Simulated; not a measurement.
# SiHO (doublet): PBE, r2SCAN, PBE0, B3LYP, BHLYP over vertical spin and charge gaps and displaced geometries, cc-pVDZ, part 2 of 3

Gaussian basis; cc-pVDZ, all electrons in the functionals.

### 13 r2SCAN, displaced geometry v2

The input, in.yaml:

```yaml
crystal:
  periodic: [false, false, false]
  atoms:
    - {symbol: Si, position_ang: [0.060472, -0.104023, 0.510576]}
    - {symbol: O, position_ang: [-0.104402, 0.113609, -0.986361]}
    - {symbol: H, position_ang: [-0.027782, 1.095162, 1.430036]}
basis:
  gaussian: {orbitals: cc-pVDZ}
magnetization: {spin_polarized: true, initial_magnetization: 1}
hamiltonian: {xc: {name: r2SCAN}}
output: {forces: true}
```

Run with:

```console
> dft run in.yaml --threads 1 --pin off --events-out ev --progress --plain --max-ram 2393MiB
```

Standard output:

```text
Functional definition: r2SCAN
  name "r2SCAN"
  cite "Furness, Kaplan, Ning, Perdew & Sun, J. Phys. Chem. Lett. 11, 8208 (2020) doi:10.1021/acs.jpclett.0c02405"
  cite "Furness, Kaplan, Ning, Perdew & Sun, J. Phys. Chem. Lett. 11, 9248 (2020) doi:10.1021/acs.jpclett.0c03077"
  parent r2scan
  parameter k0 = 0.174
  parameter k1 = 0.065
  parameter a1 = 4.9479
  exchange = r2scan_x(k0 = k0, k1 = k1, a1 = a1)
  correlation = r2scan_c
431 factors; their error is unknown
mean field evaluation 1: about -9929.4092 eV, gradient 4.4e1 eV
mean field evaluation 2: about -9808.0047 eV, gradient 1.3e2 eV
mean field evaluation 4: about -9937.1300 eV, gradient 7.7e0 eV
mean field evaluation 8: about -9937.4510 eV, gradient 9.7e-2 eV
mean field evaluation 16: about -9937.4512 eV, gradient 6.9e-5 eV
mean field -9937.45115397 eV, -365.1945940621 hartree, gradient 1.9e-5 eV, S^2 0.757614; 0 other end points of the search recorded, 0 dependent functions left out
the calculation of the forces begins
reference -9937.45116214 eV, -365.1945943623 hartree; 12, 11 occupied and 25, 26 virtual orbitals, 431 factors
Total energy: -9937.45116214 eV, -365.1945943623 hartree
Atom 0 at     0.060472    -0.104023     0.510576 Å, force     0.265812    -0.684891     1.882514 eV/Å
Atom 1 at    -0.104402     0.113609    -0.986361 Å, force    -0.238917     0.310672    -2.176658 eV/Å
Atom 2 at    -0.027782     1.095162     1.430036 Å, force    -0.026895     0.374219     0.294145 eV/Å
Dipole moment:     0.058273    -0.035413     0.595039 e Å
```

Run time: 1.1 s. Hardware: 1 thread of Intel Xeon 6975P-C, shared host.

From the report: ⟨S²⟩ of the determinant 0.758 (pure doublet: 0.75).

From charge 0, doublet: +0.008 eV.

### 14 PBE0, charge 0, doublet

The input, in.yaml:

```yaml
crystal:
  periodic: [false, false, false]
  atoms:
    - {symbol: Si, position_ang: [0.000000, -0.101589, 0.514766]}
    - {symbol: O, position_ang: [0.000000, 0.107669, -0.993765]}
    - {symbol: H, position_ang: [0.000000, 1.121646, 1.430812]}
basis:
  gaussian: {orbitals: cc-pVDZ}
magnetization: {spin_polarized: true, initial_magnetization: 1}
hamiltonian: {xc: {name: PBE0}}
output: {forces: true, orbitals: {seedname: orbitals}}
```

Launched as before.

Standard output:

```text
Functional definition: PBE0
  name "PBE0"
  cite "Adamo & Barone, J. Chem. Phys. 110, 6158 (1999) doi:10.1063/1.478522"
  cite "Perdew, Burke & Ernzerhof, Phys. Rev. Lett. 77, 3865 (1996) doi:10.1103/PhysRevLett.77.3865"
  parent pbe
  parameter a = 0.25
  parameter kappa = 0.804
  parameter beta = 0.06672455060314922
  exchange = (1 - a)*pbe_x(kappa = kappa, mu = beta*pi^2/3) + a*exact_x
  correlation = pbe_c(beta = beta)
357 factors; integrals over basis functions are off by at most 1.0e-3 eV
mean field evaluation 1: about -9926.2698 eV, gradient 4.2e1 eV
mean field evaluation 2: about -9847.3639 eV, gradient 1.2e2 eV
mean field evaluation 4: about -9933.4212 eV, gradient 3.2e0 eV
mean field evaluation 8: about -9933.5420 eV, gradient 1.3e-1 eV
mean field evaluation 16: about -9933.5421 eV, gradient 7.1e-4 eV
mean field -9933.54212870 eV, -365.0509400332 hartree, gradient 4.6e-5 eV, S^2 0.757106; 0 other end points of the search recorded, 0 dependent functions left out
the calculation of the forces begins
reference -9933.54214711 eV, -365.0509407094 hartree; 12, 11 occupied and 25, 26 virtual orbitals, 357 factors
Total energy: -9933.54214711 eV, -365.0509407094 hartree
Atom 0 at     0.000000    -0.101589     0.514766 Å, force    -0.000000    -0.459664     1.658591 eV/Å
Atom 1 at     0.000000     0.107669    -0.993765 Å, force     0.000000     0.260210    -1.793953 eV/Å
Atom 2 at     0.000000     1.121646     1.430812 Å, force     0.000000     0.199453     0.135362 eV/Å
Dipole moment:     0.000000    -0.035441     0.621650 e Å
```

Run time: 0.69 s. Hardware: 1 thread of Intel Xeon 6975P-C, shared host.

From the report: ⟨S²⟩ of the determinant 0.757 (pure doublet: 0.75).

### 15 PBE0, charge 0, quartet

Changes to in.yaml since step 14:

```diff
@@ -8,3 +8,3 @@
   gaussian: {orbitals: cc-pVDZ}
-magnetization: {spin_polarized: true, initial_magnetization: 1}
+magnetization: {spin_polarized: true, initial_magnetization: 3}
 hamiltonian: {xc: {name: PBE0}}
```

Same command.

Standard output:

```text
Functional definition: PBE0
  name "PBE0"
  cite "Adamo & Barone, J. Chem. Phys. 110, 6158 (1999) doi:10.1063/1.478522"
  cite "Perdew, Burke & Ernzerhof, Phys. Rev. Lett. 77, 3865 (1996) doi:10.1103/PhysRevLett.77.3865"
  parent pbe
  parameter a = 0.25
  parameter kappa = 0.804
  parameter beta = 0.06672455060314922
  exchange = (1 - a)*pbe_x(kappa = kappa, mu = beta*pi^2/3) + a*exact_x
  correlation = pbe_c(beta = beta)
357 factors; integrals over basis functions are off by at most 1.0e-3 eV
mean field evaluation 1: about -9927.8412 eV, gradient 1.9e1 eV
mean field evaluation 2: about -9925.3458 eV, gradient 3.1e1 eV
mean field evaluation 4: about -9929.4015 eV, gradient 6.8e-1 eV
mean field evaluation 8: about -9929.4823 eV, gradient 2.6e-1 eV
mean field evaluation 16: about -9929.4896 eV, gradient 3.3e-3 eV
mean field evaluation 32: about -9929.4896 eV, gradient 6.5e-3 eV
mean field evaluation 64: about -9929.4240 eV, gradient 5.7e-1 eV
mean field -9929.49001767 eV, -364.9020276995 hartree, gradient 5.0e-9 eV, S^2 3.753802; 6 other end points of the search recorded, 0 dependent functions left out
the calculation of the forces begins
reference -9929.49003738 eV, -364.9020284238 hartree; 13, 10 occupied and 24, 27 virtual orbitals, 357 factors
Total energy: -9929.49003738 eV, -364.9020284238 hartree
Atom 0 at     0.000000    -0.101589     0.514766 Å, force     0.000000    -1.611822     9.942558 eV/Å
Atom 1 at     0.000000     0.107669    -0.993765 Å, force     0.000000     1.636134    -9.538337 eV/Å
Atom 2 at     0.000000     1.121646     1.430812 Å, force    -0.000000    -0.024312    -0.404221 eV/Å
Dipole moment:    -0.041988    -0.036808     0.109070 e Å
```

Wall time 3.5 s (1 thread of Intel Xeon 6975P-C, shared host).

From the report: ⟨S²⟩ of the determinant 3.754 (pure quartet: 3.75).

From charge 0, doublet: +4.052 eV.

### 16 PBE0, charge 1, singlet

Changes to in.yaml since step 15:

```diff
@@ -8,3 +8,4 @@
   gaussian: {orbitals: cc-pVDZ}
-magnetization: {spin_polarized: true, initial_magnetization: 3}
+total_charge: 1
+magnetization: {spin_polarized: true, initial_magnetization: 0}
 hamiltonian: {xc: {name: PBE0}}
```

Launched as before.

Standard output (excerpt; [...] marks lines left out):

```text
Functional definition: PBE0
  name "PBE0"
  cite "Adamo & Barone, J. Chem. Phys. 110, 6158 (1999) doi:10.1063/1.478522"
  cite "Perdew, Burke & Ernzerhof, Phys. Rev. Lett. 77, 3865 (1996) doi:10.1103/PhysRevLett.77.3865"
  parent pbe
[...]
356 factors; integrals over basis functions are off by at most 1.0e-3 eV
[...]
reference -9923.79490189 eV, -364.6927360549 hartree; 11, 11 occupied and 26, 26 virtual orbitals, 356 factors
Total energy: -9923.79490189 eV, -364.6927360549 hartree
Atom 0 at     0.000000    -0.101589     0.514766 Å, force    -0.000000     1.374389     0.275739 eV/Å
Atom 1 at     0.000000     0.107669    -0.993765 Å, force     0.000000    -0.681293    -0.720071 eV/Å
Atom 2 at     0.000000     1.121646     1.430812 Å, force    -0.000000    -0.693096     0.444332 eV/Å
Dipole moment:     0.000000    -0.094128     1.123560 e Å
```

Run time: 1.4 s. Hardware: 1 thread of Intel Xeon 6975P-C, shared host.

From the report: ⟨S²⟩ of the determinant 0.063 (pure singlet: 0.00).

From charge 0, doublet: +9.747 eV.

Orbitals, density, ELF and potential are computed afterwards from the orbital file.

Frontier orbitals at PBE0/cc-pVDZ (alpha spin), with the share of their density that lies nearest to each atom:

| orbital | energy (eV) | lies on |
| --- | --- | --- |
| HOMO-1 | -17.45 | O2 81 %; Si1 15 % |
| HOMO | -17.39 | O2 84 %; Si1 15 % |
| LUMO | -12.25 | Si1 59 %; H3 23 %; O2 18 % |

ELF in a plane through or near 3 of the atoms.

Values, 10 rows by 14 columns:
```
0.00 0.00 0.00 0.00 0.00 0.00 0.01 0.01 0.00 0.00 0.00 0.00 0.00 0.00
0.00 0.00 0.00 0.00 0.01 0.15 0.31 0.29 0.13 0.02 0.00 0.00 0.00 0.00
0.00 0.00 0.00 0.02 0.26 0.67 0.85 0.85 0.83 0.62 0.10 0.00 0.00 0.00
0.00 0.00 0.01 0.12 0.40 0.75 0.28 0.08 0.73 0.94 0.60 0.06 0.00 0.00
0.00 0.00 0.16 0.58 0.69 0.70 0.69 0.83 0.35 0.99 0.99 0.68 0.01 0.00
0.00 0.00 0.31 0.85 0.62 0.70 0.30 0.10 0.87 1.00 1.00 0.91 0.03 0.00
0.00 0.00 0.13 0.64 0.81 0.74 0.54 0.25 0.74 1.00 1.00 0.64 0.00 0.00
0.00 0.00 0.01 0.14 0.31 0.29 0.16 0.04 0.16 0.72 0.49 0.03 0.00 0.00
0.00 0.00 0.00 0.00 0.02 0.02 0.01 0.00 0.01 0.01 0.00 0.00 0.00 0.00
0.00 0.00 0.00 0.00 0.00 0.00 0.00 0.00 0.00 0.00 0.00 0.00 0.00 0.00
```
The map spans 7.8 Å across and 6.2 Å up, centred on the molecule. Atoms in the plane (x, y in Å): Si1 (0.0, 0.5), O2 (-1.3, -0.3), H3 (1.3, -0.3).

On the surface of density 0.002 e/bohr³ the electrostatic potential runs from 3.32 V near O2 to 10.18 V near Si1.


### 17 PBE0, charge 1, triplet

Changes to in.yaml since step 16:

```diff
@@ -9,4 +9,4 @@
 total_charge: 1
-magnetization: {spin_polarized: true, initial_magnetization: 0}
+magnetization: {spin_polarized: true, initial_magnetization: 2}
 hamiltonian: {xc: {name: PBE0}}
-output: {forces: true, orbitals: {seedname: orbitals}}
+output: {orbitals: {seedname: orbitals}}
```

The command is unchanged.

Standard output (excerpt; [...] marks lines left out):

```text
Functional definition: PBE0
  name "PBE0"
  cite "Adamo & Barone, J. Chem. Phys. 110, 6158 (1999) doi:10.1063/1.478522"
  cite "Perdew, Burke & Ernzerhof, Phys. Rev. Lett. 77, 3865 (1996) doi:10.1103/PhysRevLett.77.3865"
  parent pbe
[...]
356 factors; integrals over basis functions are off by at most 1.0e-3 eV
[...]
mean field -9922.21808161 eV, -364.6347889782 hartree, gradient 1.1e-5 eV, S^2 2.006798; 3 other end points of the search recorded, 0 dependent functions left out
reference -9922.21810060 eV, -364.6347896759 hartree; 12, 10 occupied and 25, 27 virtual orbitals, 356 factors
Total energy: -9922.21810060 eV, -364.6347896759 hartree
```

Wall time 0.87 s (1 thread of Intel Xeon 6975P-C, shared host).

From the report: ⟨S²⟩ of the determinant 2.007 (pure triplet: 2.00).

From charge 0, doublet: +11.324 eV.

### 18 PBE0, displaced geometry v1

The input, in.yaml:

```yaml
crystal:
  periodic: [false, false, false]
  atoms:
    - {symbol: Si, position_ang: [-0.000758, -0.096827, 0.519925]}
    - {symbol: O, position_ang: [-0.001591, 0.096289, -0.999759]}
    - {symbol: H, position_ang: [0.046373, 1.169576, 1.382205]}
basis:
  gaussian: {orbitals: cc-pVDZ}
magnetization: {spin_polarized: true, initial_magnetization: 1}
hamiltonian: {xc: {name: PBE0}}
output: {forces: true, orbitals: {seedname: orbitals}}
```

The command is unchanged.

Standard output:

```text
Functional definition: PBE0
  name "PBE0"
  cite "Adamo & Barone, J. Chem. Phys. 110, 6158 (1999) doi:10.1063/1.478522"
  cite "Perdew, Burke & Ernzerhof, Phys. Rev. Lett. 77, 3865 (1996) doi:10.1103/PhysRevLett.77.3865"
  parent pbe
  parameter a = 0.25
  parameter kappa = 0.804
  parameter beta = 0.06672455060314922
  exchange = (1 - a)*pbe_x(kappa = kappa, mu = beta*pi^2/3) + a*exact_x
  correlation = pbe_c(beta = beta)
357 factors; integrals over basis functions are off by at most 1.0e-3 eV
mean field evaluation 1: about -9926.2350 eV, gradient 4.2e1 eV
mean field evaluation 2: about -9845.5911 eV, gradient 1.2e2 eV
mean field evaluation 4: about -9933.4289 eV, gradient 3.4e0 eV
mean field evaluation 8: about -9933.5545 eV, gradient 4.9e-1 eV
mean field evaluation 16: about -9933.5563 eV, gradient 8.6e-4 eV
mean field -9933.55628418 eV, -365.0514602372 hartree, gradient 7.4e-5 eV, S^2 0.757508; 0 other end points of the search recorded, 0 dependent functions left out
the calculation of the forces begins
reference -9933.55630263 eV, -365.0514609152 hartree; 12, 11 occupied and 25, 26 virtual orbitals, 357 factors
Total energy: -9933.55630263 eV, -365.0514609152 hartree
Atom 0 at    -0.000758    -0.096827     0.519925 Å, force    -0.002433    -0.244285     1.204469 eV/Å
Atom 1 at    -0.001591     0.096289    -0.999759 Å, force    -0.002238     0.125727    -1.338427 eV/Å
Atom 2 at     0.046373     1.169576     1.382205 Å, force     0.004671     0.118558     0.133958 eV/Å
Dipole moment:     0.001995    -0.030433     0.623148 e Å
```

It took 0.6 s on 1 thread of Intel Xeon 6975P-C, shared host.

From the report: ⟨S²⟩ of the determinant 0.758 (pure doublet: 0.75).

From charge 0, doublet: -0.014 eV.

### 19 PBE0, displaced geometry v2

The input, in.yaml:

```yaml
crystal:
  periodic: [false, false, false]
  atoms:
    - {symbol: Si, position_ang: [0.060472, -0.104023, 0.510576]}
    - {symbol: O, position_ang: [-0.104402, 0.113609, -0.986361]}
    - {symbol: H, position_ang: [-0.027782, 1.095162, 1.430036]}
basis:
  gaussian: {orbitals: cc-pVDZ}
magnetization: {spin_polarized: true, initial_magnetization: 1}
hamiltonian: {xc: {name: PBE0}}
output: {forces: true, orbitals: {seedname: orbitals}}
```

Launched as before.

Standard output:

```text
Functional definition: PBE0
  name "PBE0"
  cite "Adamo & Barone, J. Chem. Phys. 110, 6158 (1999) doi:10.1063/1.478522"
  cite "Perdew, Burke & Ernzerhof, Phys. Rev. Lett. 77, 3865 (1996) doi:10.1103/PhysRevLett.77.3865"
  parent pbe
  parameter a = 0.25
  parameter kappa = 0.804
  parameter beta = 0.06672455060314922
  exchange = (1 - a)*pbe_x(kappa = kappa, mu = beta*pi^2/3) + a*exact_x
  correlation = pbe_c(beta = beta)
356 factors; integrals over basis functions are off by at most 1.4e-3 eV
mean field evaluation 1: about -9926.2749 eV, gradient 4.2e1 eV
mean field evaluation 2: about -9848.2348 eV, gradient 1.2e2 eV
mean field evaluation 4: about -9933.4136 eV, gradient 3.2e0 eV
mean field evaluation 8: about -9933.5345 eV, gradient 1.2e-1 eV
mean field evaluation 16: about -9933.5346 eV, gradient 7.0e-4 eV
mean field -9933.53462657 eV, -365.0506643348 hartree, gradient 4.0e-5 eV, S^2 0.756944; 0 other end points of the search recorded, 0 dependent functions left out
the calculation of the forces begins
reference -9933.53464496 eV, -365.0506650107 hartree; 12, 11 occupied and 25, 26 virtual orbitals, 356 factors
Total energy: -9933.53464496 eV, -365.0506650107 hartree
Atom 0 at     0.060472    -0.104023     0.510576 Å, force     0.232691    -0.628459     1.602002 eV/Å
Atom 1 at    -0.104402     0.113609    -0.986361 Å, force    -0.206711     0.269877    -1.881526 eV/Å
Atom 2 at    -0.027782     1.095162     1.430036 Å, force    -0.025980     0.358583     0.279524 eV/Å
Dipole moment:     0.060788    -0.037431     0.619946 e Å
```

Run time: 0.6 s. Hardware: 1 thread of Intel Xeon 6975P-C, shared host.

From the report: ⟨S²⟩ of the determinant 0.757 (pure doublet: 0.75).

From charge 0, doublet: +0.008 eV.

### 20 B3LYP, charge 0, doublet

The input, in.yaml:

```yaml
crystal:
  periodic: [false, false, false]
  atoms:
    - {symbol: Si, position_ang: [0.000000, -0.101589, 0.514766]}
    - {symbol: O, position_ang: [0.000000, 0.107669, -0.993765]}
    - {symbol: H, position_ang: [0.000000, 1.121646, 1.430812]}
basis:
  gaussian: {orbitals: cc-pVDZ}
magnetization: {spin_polarized: true, initial_magnetization: 1}
hamiltonian: {xc: {name: B3LYP}}
```

Launched as before.

Standard output (excerpt; [...] marks lines left out):

```text
Functional definition: B3LYP
  name "B3LYP"
  cite "Stephens, Devlin, Chabalowski & Frisch, J. Phys. Chem. 98, 11623 (1994) doi:10.1021/j100096a001"
  cite "Becke, Phys. Rev. A 38, 3098 (1988) doi:10.1103/PhysRevA.38.3098"
  cite "Lee, Yang & Parr, Phys. Rev. B 37, 785 (1988) doi:10.1103/PhysRevB.37.785"
  cite "Vosko, Wilk & Nusair, Can. J. Phys. 58, 1200 (1980) doi:10.1139/p80-159"
[...]
357 factors; integrals over basis functions are off by at most 1.0e-3 eV
[...]
mean field -9939.68282085 eV, -365.2766063073 hartree, gradient 3.4e-5 eV, S^2 0.755950; 0 other end points of the search recorded, 0 dependent functions left out
reference -9939.68298955 eV, -365.2766125068 hartree; 12, 11 occupied and 25, 26 virtual orbitals, 357 factors
Total energy: -9939.68298955 eV, -365.2766125068 hartree
```

Wall time 0.58 s (1 thread of Intel Xeon 6975P-C, shared host).

From the report: ⟨S²⟩ of the determinant 0.756 (pure doublet: 0.75).

### 21 B3LYP, charge 0, quartet

Changes to in.yaml since step 20:

```diff
@@ -8,3 +8,3 @@
   gaussian: {orbitals: cc-pVDZ}
-magnetization: {spin_polarized: true, initial_magnetization: 1}
+magnetization: {spin_polarized: true, initial_magnetization: 3}
 hamiltonian: {xc: {name: B3LYP}}
```

Launched as before.

Standard output (excerpt; [...] marks lines left out):

```text
Functional definition: B3LYP
  name "B3LYP"
  cite "Stephens, Devlin, Chabalowski & Frisch, J. Phys. Chem. 98, 11623 (1994) doi:10.1021/j100096a001"
  cite "Becke, Phys. Rev. A 38, 3098 (1988) doi:10.1103/PhysRevA.38.3098"
  cite "Lee, Yang & Parr, Phys. Rev. B 37, 785 (1988) doi:10.1103/PhysRevB.37.785"
  cite "Vosko, Wilk & Nusair, Can. J. Phys. 58, 1200 (1980) doi:10.1139/p80-159"
[...]
357 factors; integrals over basis functions are off by at most 1.0e-3 eV
[...]
mean field -9935.39833613 eV, -365.1191543979 hartree, gradient 8.0e-6 eV, S^2 3.754164; 3 other end points of the search recorded, 0 dependent functions left out
reference -9935.39850306 eV, -365.1191605325 hartree; 13, 10 occupied and 24, 27 virtual orbitals, 357 factors
Total energy: -9935.39850306 eV, -365.1191605325 hartree
```

It took 1.2 s on 1 thread of Intel Xeon 6975P-C, shared host.

From the report: ⟨S²⟩ of the determinant 3.754 (pure quartet: 3.75).

From charge 0, doublet: +4.284 eV.

(Part 2 of 3 ends here.)
